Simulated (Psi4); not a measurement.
**C2H2Cl2 (cis-1,2-Dichloroethene), step by step**

Aim: a structure relaxation (B3LYP/6-31+G*), then vibrational wavenumbers, then the excited states (TD-B3LYP/6-31+G*) of C2H2Cl2 (cis-1,2-Dichloroethene). 

Program for the calculation: Psi4 1.11.

**The experiment to reproduce.**

From NIST CCCBDB, for the gas: dipole moment 1.9 D.

The runs below are set against these values where they give the same quantity.

### Step 1. Starting point

The species is C2H2Cl2 (6 atoms), meant as a singlet with charge 0. As SMILES, `Cl/C=C\Cl`. Geometry: relaxed at PBE0-D4/def2-TZVP. The run starts from this shape.

Bond lengths: Cl1–C2 1.705 Å, C2–C3 1.324 Å, C3–Cl4 1.705 Å, C2–H5 1.082 Å, C3–H6 1.082 Å. Angles: Cl1–C2–C3 124.9°, C2–C3–Cl4 124.9°, Cl1–C2–H5 114.8°, C3–C2–H5 120.4°, C2–C3–H6 120.4°, Cl4–C3–H6 114.8°.

### Step 2. A structure relaxation at B3LYP/6-31+G(d) (density fitting, Cartesian functions) (run 1)

Input file input.inp:

```
memory 1600 mb

molecule {
  0 1
  Cl     1.35185338    -3.54251839    -0.84689966
  C      1.21275064    -0.42220261    -0.05465088
  C     -0.89875374     0.89886713     0.19042770
  Cl    -3.86774025    -0.27686377    -0.24107236
  H      3.02894752     0.46508050     0.25239182
  H     -0.82705754     2.87763715     0.69980338
  units bohr
  symmetry c1
}

set {
  basis 6-31+G*
  reference rks
  geom_maxiter 60
}

E = optimize("b3lyp")
```

Launch:

```
$ psi4 -n 1 input.inp input.out
```

input.out:

```text
[...]
  Running in c1 symmetry.
[...]
  Nuclear repulsion =  186.116405085763489
[...]
  Multiplicity = 1
[...]
  Nalpha       = 24
  Nbeta        = 24
[...]
    Number of basis functions: 88
[...]
   @DF-RKS iter   1:  -997.52089553548296    1.00712e-01   7.99559e-03 ADIIS/DIIS
[...]
   @DF-RKS iter   7:  -997.78424891296618   -1.81899e-12   5.57748e-09 DIIS
[...]
  @DF-RKS Final Energy:  -997.78424891296618
   => Energetics <=
    Nuclear Repulsion Energy =            183.2326202350758138
    One-Electron Energy =               -1738.3093316655035778
    Two-Electron Energy =                 612.1162720977283698
    DFT Exchange-Correlation Energy =     -54.8238095802666550
    Empirical Dispersion Energy =           0.0000000000000000
    VV10 Nonlocal Energy =                  0.0000000000000000
    Total Energy =                       -997.7842489129661772
[...]
 Multipole Moments:
 ------------------------------------------------------------------------------------
     Multipole            Electronic (a.u.)      Nuclear  (a.u.)        Total (a.u.)
 ------------------------------------------------------------------------------------
 L = 1.  Multiply by 2.5417464519 to convert [e a0] to [Debye]
 Dipole X            :         -1.9201545            2.3454440            0.4252895
 Dipole Y            :         -2.9150035            3.5606364            0.6456329
 Dipole Z            :         -0.8303556            1.0142686            0.1839131
 Magnitude           :                                                    0.7946930
[...]
  -Total Gradient:
     Atom            X                  Y                   Z
    ------   -----------------  -----------------  -----------------
       1       -0.000020860139     0.000012125502     0.000001693992
       2       -0.000014069877    -0.000026003325    -0.000006892985
       3       -0.000018204259    -0.000023132155    -0.000007253880
       4        0.000019888025    -0.000013677798    -0.000002082941
       5       -0.000028355317     0.000082540694     0.000020382141
       6        0.000088878833     0.000009557049     0.000005949316
[...]
```

Standard output:

```text
Optimizer: Optimization complete!
```

Wall time 22 s (1 thread of Intel Xeon Platinum 8223CL at 3.00GHz (Skylake/Cascade Lake), shared host); peak memory 0.58 GiB.

The path in brief:

| step | energy from the first frame kept (eV) | largest force (eV/Å) |
| --- | --- | --- |
| 0 | 0.0000 | 0.7842 |
| 1 | -0.0254 | 0.3053 |
| 2 | -0.0268 | 0.0776 |
| 3 | -0.0270 | 0.0046 |

After the run. Bond lengths: Cl1–C2 1.734 Å, C2–C3 1.333 Å, C3–Cl4 1.734 Å, C2–H5 1.084 Å, C3–H6 1.084 Å. Angles: Cl1–C2–C3 125.5°, C2–C3–Cl4 125.5°, Cl1–C2–H5 114.1°, C3–C2–H5 120.4°, C2–C3–H6 120.4°, Cl4–C3–H6 114.1°.

### Step 3. The harmonic vibrations at B3LYP/6-31+G(d) (density fitting, Cartesian functions) (run 2)

Input file input.dat:

```
memory 1600 MB

molecule mol {
  0 1
  Cl
  C 1 R2
  C 2 R3 1 A3
  Cl 3 R4 2 A4 1 D4
  H 2 R5 3 A5 4 D5
  H 3 R6 2 A6 5 D6

  R2 = 1.733697
  R3 = 1.333342
  A3 = 125.46786
  R4 = 1.733697
  A4 = 125.46785
  D4 = 0.00128
  R5 = 1.084315
  A5 = 120.427
  D5 = -179.99888
  R6 = 1.084315
  A6 = 120.42703
  D6 = 0.00078
}

set globals {
  basis                      6-31+G*
  reference                  rks
  t                          298.15
  rotational_symmetry_number 2
}

e, wfn = freq("b3lyp", return_wfn=True)
print_variables()
```

Launch:

```
$ psi4 input.dat output.dat -n 1
```

output.dat:

```text
[...]
  Running in c1 symmetry.
[...]
  Nuclear repulsion =  183.232639862143344
[...]
  Multiplicity = 1
[...]
  Nalpha       = 24
  Nbeta        = 24
[...]
    Number of basis functions: 88
[...]
   @DF-RKS iter   1:  -997.53460315398320    1.02194e-02   7.76529e-03 DIIS/ADIIS
[...]
   @DF-RKS iter  11:  -997.78424568303865   -1.13687e-12   4.46604e-09 DIIS
[...]
  @DF-RKS Final Energy:  -997.78424568303865
   => Energetics <=
    Nuclear Repulsion Energy =            183.2376323255642490
    One-Electron Energy =               -1738.3187056149013188
    Two-Electron Energy =                 612.1209532200600734
    DFT Exchange-Correlation Energy =     -54.8241256137615807
    Empirical Dispersion Energy =           0.0000000000000000
    VV10 Nonlocal Energy =                  0.0000000000000000
    Total Energy =                       -997.7842456830386482
[...]
  -Total Gradient:
     Atom            X                  Y                   Z
    ------   -----------------  -----------------  -----------------
       1       -0.000000482690    -0.000092266357    -0.000078375330
       2        0.000000379951    -0.000404247331    -0.000304629283
       3       -0.000000537791     0.000099146871     0.001262579238
       4        0.000000539537     0.000047854766    -0.000011617641
       5        0.000000497628     0.000370046533     0.000461993464
       6       -0.000000397361     0.000009086380    -0.001288382846
[...]
  ==> Harmonic Vibrational Analysis <==
[...]
  Freq [cm^-1]                 166.4208            418.8792            573.8453
[...]
  IR activ [km/mol]             0.2319              0.0000              7.0553
[...]
  Freq [cm^-1]                 708.5529            713.2218            854.7434
[...]
  IR activ [km/mol]            23.0422             69.5763             94.4523
[...]
  Freq [cm^-1]                 898.8508           1233.1289           1333.7311
[...]
  IR activ [km/mol]             0.0000              0.0102             30.4307
[...]
  Freq [cm^-1]                1659.3913           3224.2272           3244.1276
[...]
  IR activ [km/mol]            43.3834             12.9842              1.9952
[...]
  Total E_0, Enthalpy at 0 [K]                                                         -997.75001006 [Eh]
[...]
  Total H, Enthalpy at  298.15 [K]                                                     -997.74478978 [Eh]
[...]
  Total G, Gibbs energy at  298.15 [K]                                                 -997.77766694 [Eh]
[...]
```

Standard output:

```text
Warning: used thermodynamics relations inappropriate for low-frequency modes: ['166.4208' '418.8792' '573.8453']
```

Wall time 2.9 min (1 thread of Intel Xeon Platinum 8223CL at 3.00GHz (Skylake/Cascade Lake), shared host); peak memory 0.57 GiB.

### Step 4. The vertical excitations at TD-B3LYP/6-31+G(d) (density fitting, Cartesian functions, save jk yes) (run 3)

Input file c2h2cl2.inp:

```
memory 1600 mb

molecule m {
  0 1
  Cl     0.743606    -1.896331    -0.452464
  C      0.650537    -0.218183    -0.027183
  C     -0.474370     0.485623     0.103364
  Cl    -2.078727    -0.130527    -0.124898
  H      1.614196     0.251556     0.135436
  H     -0.437303     1.535094     0.373503
  symmetry c1
}

set globals {
  basis 6-31+G*
  reference rks
  save_jk true
}

from psi4.driver.procrouting.response.scf_response import tdscf_excitations
energy_value, wavefunction = energy('b3lyp', return_wfn=True)
states = tdscf_excitations(wavefunction, states=4, tda=False)
print_variables()
```

Launch:

```
$ psi4 c2h2cl2.inp c2h2cl2.out -n 1
```

c2h2cl2.out:

```text
[...]
  Running in c1 symmetry.
[...]
  Nuclear repulsion =  183.232622721757082
[...]
  Multiplicity = 1
[...]
  Nalpha       = 24
  Nbeta        = 24
[...]
    Number of basis functions: 88
[...]
   @DF-RKS iter   1:  -997.53460323454124    1.02188e-02   7.76529e-03 ADIIS/DIIS
[...]
   @DF-RKS iter   8:  -997.78424891591533   -6.86975e-09   1.51829e-07 DIIS
[...]
    Orbital Energies [Eh]
    ---------------------
    Doubly Occupied:
       1A   -101.571227     2A   -101.571227     3A    -10.273314
       4A    -10.272437     5A     -9.486633     6A     -9.486618
       7A     -7.250809     8A     -7.250781     9A     -7.241084
      10A     -7.241075    11A     -7.240335    12A     -7.240314
      13A     -0.910317    14A     -0.867934    15A     -0.752095
      16A     -0.590313    17A     -0.523050    18A     -0.475021
      19A     -0.419481    20A     -0.402076    21A     -0.353212
      22A     -0.334413    23A     -0.324595    24A     -0.266746
[...]
  @DF-RKS Final Energy:  -997.78424891591533
   => Energetics <=
    Nuclear Repulsion Energy =            183.2326227217570818
    One-Electron Energy =               -1738.3094720280469119
    Two-Electron Energy =                 612.1164172277594844
    DFT Exchange-Correlation Energy =     -54.8238168373848893
    Empirical Dispersion Energy =           0.0000000000000000
    VV10 Nonlocal Energy =                  0.0000000000000000
    Total Energy =                       -997.7842489159153274
[...]
 Multipole Moments:
 ------------------------------------------------------------------------------------
     Multipole            Electronic (a.u.)      Nuclear  (a.u.)        Total (a.u.)
 ------------------------------------------------------------------------------------
 L = 1.  Multiply by 2.5417464519 to convert [e a0] to [Debye]
 Dipole X            :         -1.9201539            2.3454438            0.4252899
 Dipole Y            :         -2.9149998            3.5606364            0.6456367
 Dipole Z            :         -0.8303549            1.0142690            0.1839141
 Magnitude           :                                                    0.7946965
[...]
                                    Excitation Energy         Total Energy        Oscillator Strength             Rotatory Strength
[...]
Excited State    1 (1 A):   0.21094 au   216.00 nm f = 0.0003
[...]
Excited State    2 (1 A):   0.23508 au   193.82 nm f = 0.3129
[...]
Excited State    3 (1 A):   0.23520 au   193.72 nm f = 0.0040
[...]
Excited State    4 (1 A):   0.24997 au   182.28 nm f = 0.0000
[...]
```

It took 26 s on 1 thread of Intel Xeon Platinum 8223CL at 3.00GHz (Skylake/Cascade Lake), shared host; peak memory 0.54 GiB.

The roots found:

| excited state | energy (eV) | strength | label |
| --- | --- | --- | --- |
| 1 | 5.740 | 0.0003 | A 1 |
| 2 | 6.397 | 0.3129 | A 1 |
| 3 | 6.400 | 0.0040 | A 1 |
| 4 | 6.802 | 0.0000 | A 1 |

### Step 5. Summary of results

```
                                                                       quantity             value
                                  run 1, B3LYP/6-31+G*: total energy at the end     -997.78425 Eh
                                            run 1, B3LYP/6-31+G*: dipole moment            2.02 D
                                              run 1, B3LYP/6-31+G*: HOMO energy          -7.26 eV
                                              run 1, B3LYP/6-31+G*: LUMO energy          -0.76 eV
                                            run 1, B3LYP/6-31+G*: HOMO–LUMO gap           6.49 eV
                               run 2, B3LYP/6-31+G*: lowest harmonic wavenumber          166 cm⁻¹
                              run 2, B3LYP/6-31+G*: highest harmonic wavenumber         3244 cm⁻¹
                                        run 2, B3LYP/6-31+G*: zero-point energy       89.9 kJ/mol
run 2, B3LYP/6-31+G*: ideal-gas entropy at 298.15 K (symmetry number 2 as used)  69.2 cal/(mol K)
                     run 3, TD-B3LYP/6-31+G*: ground-state or mean-field energy     -997.78425 Eh
               run 3, TD-B3LYP/6-31+G*: dipole moment (B3LYP Kohn–Sham density)            2.02 D
                run 3, TD-B3LYP/6-31+G*: HOMO energy (B3LYP Kohn–Sham orbitals)          -7.26 eV
                run 3, TD-B3LYP/6-31+G*: LUMO energy (B3LYP Kohn–Sham orbitals)          -0.76 eV
              run 3, TD-B3LYP/6-31+G*: HOMO–LUMO gap (B3LYP Kohn–Sham orbitals)           6.49 eV
                              run 3, TD-B3LYP/6-31+G*: lowest excitation energy           5.74 eV
```

What this shows: The optimisation (run 1, B3LYP/6-31+G*) took 4 steps and changed the energy by -0.027 eV. All 12 modes (run 2, B3LYP/6-31+G*) are real, so the shape is a minimum at this level. At B3LYP/6-31+G*: Experiment gives 1.90 D for the dipole moment (NIST CCCBDB), so the computed value is 0.12 D (6 %) too high. The brightest of the 4 transitions from the ground state lies at 6.40 eV (194 nm, f = 0.313); the lowest, at 5.74 eV, has f = 0.000.
